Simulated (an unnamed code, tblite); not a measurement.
Ladder of methods for the c axis length of tetradymite Bi2Se3

Reference value: 28.636 Å (measured, temperature not stated, no zero-point or thermal correction; as tabulated in Luo et al. (2012), arXiv:1308.1523).

| level (code) | value (Å) | difference (%) |
|---|---|---|
| GFN1-xTB (tblite) | 27.365 | -4.44 |
| PBE (unnamed code) | 31.380 | +9.58 |
| PBE-D3(BJ) (unnamed code) | 28.464 | -0.60 |
| r²SCAN+rVV10 (unnamed code) | 29.286 | +2.27 |
| PBE0-D4 (unnamed code) | 28.618 | -0.06 |

The reference's temperature isn't stated, so close values are not ranked against it. Off by more than 1.75 %, or 2.45 % on the side where a correction would as a rule narrow the miss (bounds picked here): PBE (+9.58 %), GFN1-xTB (-4.44 %), r²SCAN+rVV10 (+2.27 %).

The measured value isn't corrected to a static lattice, so vibrations enter the comparison.  Density-functional levels without +SOC have no spin–orbit coupling. GFN1-xTB: the method was fitted mainly to molecules. GFN1-xTB: the run uses a supercell at the zone centre in place of a k mesh. PBE: for a layered or molecular solid the relaxed cell lies over 5 % above the published volume, where the minimum can be shallow. PBE: the cell comes from a level without a dispersion term, which matters for the spacing of layers, chains or molecules. Cutoffs and k meshes differ between the levels. The unnamed code's density-functional and Hartree–Fock values are scalar-relativistic unless marked +SOC, with PAW data made under PBE.

Differences are worked out from the printed values.

The unnamed code is a first-principles code.
